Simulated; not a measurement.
In DFT-LDA with PAW potentials, Rh in the fcc (Cu type) structure (Fm-3m) relaxes to a = 3.754 Å. Rh has 12 nearest neighbours from 2.65 Å (cuboctahedral).

Electronic character: metallic (no gap).

An equation-of-state fit gives a bulk modulus of 317 GPa. The relaxed-ion elastic constants in GPa are C11 = 499, C12 = 226, C44 = 221. The elastic constants imply a Debye temperature near 525 K.

Measured, for comparison: a (Å) 3.794 [static lattice; 0 K; as given in Daniel Mejia-Rodriguez, S. B. Trickey, Physical review. B. (2018), arXiv:1807.09216] against 3.754; B₀ (GPa) 271 [static lattice; 0 K; as given in H. Levämäki, M. P. J. Punkkinen, K. Kokko et al., Physical Review B (2014), arXiv:1402.3671] against 317; C11 (GPa) 413 [temperature not stated; as given in Michael J. Mehl, Dimitrios A. Papaconstantopoulos, Physical review. B, Condensed matter (1996), arXiv:mtrl-th/9602003] against 499. The calculation is for a static lattice.

The cell was relaxed with LDA under the symmetry of its start. No spin polarisation was allowed. As this level gives no gap, shear constants depend on the k-mesh and smearing (Fermi–Dirac, 0.1 eV here). On the denser mesh and wider smearing of the elastic run this cell carries a stress of 0.4 GPa. Spin–orbit coupling is left out wherever it is not named.

Potentials: the earlier of the program's two PAW sets. The files were generated under PBE; for other functionals the program regenerates the frozen cores, and for LDA and PBEsol the local potential too.
